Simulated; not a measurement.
# CH4SSi: trial inputs and their diagnosis

3 inputs were typed for CH4SSi. Each is run as it stands; the log then has to tell whether the result can be used.

The runs use an electronic-structure code, Gaussian basis; the settings change from run to run.

**1. The geometry**

The structure was relaxed beforehand with PBE0-D4 in a triple-zeta def2 set.

SMILES `[SiH3]C=S`, 7 atoms, charge 0, spin multiplicity 1.

Atoms are counted from 1 here; the program's logs count them from 0.

Bond lengths: Si1–C2 1.881 Å, Si1–H4 1.480 Å, Si1–H5 1.488 Å, Si1–H6 1.488 Å, C2–S3 1.611 Å, C2–H7 1.095 Å. Angles: C2–Si1–H4 109.6°, C2–Si1–H5 108.6°, C2–Si1–H6 108.6°, H4–Si1–H5 110.9°, H4–Si1–H6 110.9°, H5–Si1–H6 108.1°, Si1–C2–S3 123.9°, Si1–C2–H7 117.6°, S3–C2–H7 118.5°.

**2. Attempt 1**

in.yaml reads:

```yaml
crystal:
  periodic: [false, false, false]
  atoms:
    - {symbol: Si, position_ang: [-0.684565, 0.376500, -0.444964]}
    - {symbol: C, position_ang: [1.022491, -0.195488, 0.580008]}
    - {symbol: S, position_ang: [0.998206, -1.882482, 0.667651]}
    - {symbol: H, position_ang: [-1.566360, -0.846182, -0.240314]}
    - {symbol: H, position_ang: [-0.533835, 0.929120, -1.725417]}
    - {symbol: H, position_ang: [-1.110829, 1.321150, 0.564147]}
    - {symbol: H, position_ang: [1.981774, 0.478484, 0.482955]}
basis:
  gaussian: {orbitals: cc-pVDZ}
hamiltonian: {xc: {name: B97}}
relax: {f_tol: 0.0001, max_steps: 2}
output: {forces: true}
```

Started as:

```console
$ dft run in.yaml --threads 2 --pin off --events-out ev --progress --plain --max-ram 4352MiB
```

The log of the run:

```text
Functional definition: B97
  name "B97"
  cite "Becke, J. Chem. Phys. 107, 8554 (1997) doi:10.1063/1.475007"
  parameter cx = 0.1943
  parameter cx0 = 0.8094
  parameter cx1 = 0.5073
  parameter cx2 = 0.7481
  parameter css0 = 0.1737
  parameter css1 = 2.3487
  parameter css2 = -2.4868
  parameter cos0 = 0.9454
  parameter cos1 = 0.7471
  parameter cos2 = -4.5961
  exchange = spin_sum(e_x_unif_s*poly(b97_u_x, cx0, cx1, cx2)) + cx*exact_x
  correlation = spin_sum(e_c_pw_same_spin*poly(b97_u_same, css0, css1, css2))
      + integral(e_c_pw_opposite_spin*poly(b97_u_opposite, cos0, cos1, cos2))
779 factors; integrals over basis functions are off by at most 3.9e-4 eV
mean field evaluation 1: about -19808.1704 eV, gradient 2.7e1 eV
mean field evaluation 2: about -19802.3514 eV, gradient 5.0e1 eV
mean field evaluation 4: about -19810.1449 eV, gradient 2.2e0 eV
mean field evaluation 8: about -19810.1757 eV, gradient 6.4e-2 eV
mean field evaluation 16: about -19810.1757 eV, gradient 4.1e-5 eV
mean field -19810.17571975 eV, -728.0105298813 hartree, gradient 4.1e-5 eV, S^2 0.000000; 0 other end points of the search recorded, 0 dependent functions left out
the calculation of the forces begins
reference -19810.17574034 eV, -728.0105306382 hartree; 20, 20 occupied and 50, 50 virtual orbitals, 779 factors
relax step   1: F+E_penalty+E_count = -19810.17571975 eV  Δ(F+E_penalty+E_count) = +0.000e0 eV  max|allowed force component| = 3.771e0 eV/Å  Δτ_max = 0.0000 Å  (27 SCF iters, accepted)
these checks for a lower state are left out or cut short: starts, cluster_reference, orbital_swaps, neighbouring_geometries, increment
779 factors; integrals over basis functions are off by at most 3.6e-4 eV
mean field -19810.99377570 eV, -728.0405928830 hartree, gradient 2.3e-5 eV, S^2 0.000000; 0 other end points of the search recorded, 0 dependent functions left out
the calculation of the forces begins
reference -19810.99379633 eV, -728.0405936411 hartree; 20, 20 occupied and 50, 50 virtual orbitals, 779 factors
relax step   2: F+E_penalty+E_count = -19810.99377570 eV  Δ(F+E_penalty+E_count) = -8.181e-1 eV  max|allowed force component| = 1.710e0 eV/Å  Δτ_max = 0.1948 Å  (27 SCF iters, accepted)
Error: geometry relaxation did not converge after 2 steps: max|allowed force component| = 1.71e0 eV/Å (threshold 1.0e-4). Raise `relax.max_steps` over both its present limit and 2, loosen `relax.f_tol`, or start from a geometry closer to equilibrium. Where this run's directory can be resumed (`checkpoint.write`), a resume goes on for up to `relax.max_steps` more
```

It took 5.5 s on 2 threads of Arm Neoverse V1, shared host.

**Diagnosis.** The run did not converge. The relaxation is allowed too few steps for its threshold. The start was also shaken off the relaxed geometry, so there is far to go. Fix: raise relax.max_steps.

**3. Attempt 2**

in.yaml reads:

```yaml
crystal:
  periodic: [false, false, false]
  atoms:
    - {symbol: Si, position_ang: [-0.689943, 0.278217, -0.272410]}
    - {symbol: C, position_ang: [0.988465, -0.307151, 0.341563]}
    - {symbol: S, position_ang: [1.304588, -1.824077, 0.781352]}
    - {symbol: H, position_ang: [-1.638658, -0.857623, -0.281600]}
    - {symbol: H, position_ang: [-0.525356, 0.844506, -1.638768]}
    - {symbol: H, position_ang: [-1.171229, 1.364973, 0.623102]}
    - {symbol: H, position_ang: [1.793334, 0.433055, 0.401062]}
basis:
  gaussian: {orbitals: aug-cc-pVDZ}
magnetization: {spin_polarized: true, initial_magnetization: 1}
hamiltonian: {xc: {name: RPBE}, dispersion: d4}
output: {forces: true}
```

The command is unchanged.

The log of the run:

```text
Error: a molecule whose nuclei and cores have a total charge of 40 cannot have a net charge of 0 together with 1 unpaired electrons
```

Run time: 0.05 s. Hardware: 2 threads of Arm Neoverse V1, shared host.

**Diagnosis.** The program refused the input. The number of unpaired electrons doesn't fit the electron count. Cure: make charge and initial_magnetization agree: an even electron count takes an even number of unpaired electrons.

**4. Attempt 3**

in.yaml reads:

```yaml
crystal:
  periodic: [false, false, false]
  atoms:
    - {symbol: Si, position_ang: [-0.926380, 0.364965, -0.453388]}
    - {symbol: C, position_ang: [1.023192, -0.315644, 0.311411]}
    - {symbol: S, position_ang: [1.325495, -1.762814, 0.938444]}
    - {symbol: H, position_ang: [-1.538951, -1.039382, -0.329285]}
    - {symbol: H, position_ang: [-0.644863, 0.797199, -1.696247]}
    - {symbol: H, position_ang: [-1.242380, 1.505389, 0.326966]}
    - {symbol: H, position_ang: [1.938724, 0.350145, 0.321648]}
basis:
  gaussian: {orbitals: def2-TZVPP}
hamiltonian: {xc: {name: RPBE}, dispersion: d3bjatm}
smearing: {width: 0.1}
output: {forces: true}
```

Same command.

The log of the run:

```text
Error: YAML parse error: error: line 14 column 1: unknown field `smearing`, expected one of crystal, accuracy, basis, kpoints, hamiltonian, magnetization, projection, total_charge, correlation, batch, efield, external_charges, scf, relax, neb, saddle, md, ramp, phonons, dielectric, real_time, elastic, magnetic_configurations, gw, evaluate, workflow, output, checkpoint, execution
  --> <input>:14:1
   |
12 |   gaussian: {orbitals: def2-TZVPP}
13 | hamiltonian: {xc: {name: RPBE}, dispersion: d3bjatm}
14 | smearing: {width: 0.1}
   | ^ unknown field `smearing`, expected one of crystal, accuracy, basis, kpoints, hamiltonian, magnetization, projection, total_charge, correlation, batch, efield, external_charges, scf, relax, neb, saddle, md, ramp, phonons, dielectric, real_time, elastic, magnetic_configurations, gw, evaluate, workflow, output, checkpoint, execution
15 | output: {forces: true}
   |
```

Run time: 0.05 s. Hardware: 2 threads of Arm Neoverse V1, shared host.

What is wrong: The program refused the input. The input holds a key that doesn't belong there. Its coordinates are also moved off the relaxed structure. Cure: remove the key, or spell it as the input reference has it.

**5. Summary**

```csv
attempt,level,ended,cause,time
1,B97/cc-pVDZ,not converged,the relaxation is allowed too few steps for its threshold,5.5 s
2,RPBE/aug-cc-pVDZ,refused,the number of unpaired electrons doesn't fit the electron count,0.05 s
3,RPBE/def2-TZVPP,refused,the input holds a key that doesn't belong there,0.05 s
```

In words: 1 not converged, 2 refused. A refusal costs next to no computing time.
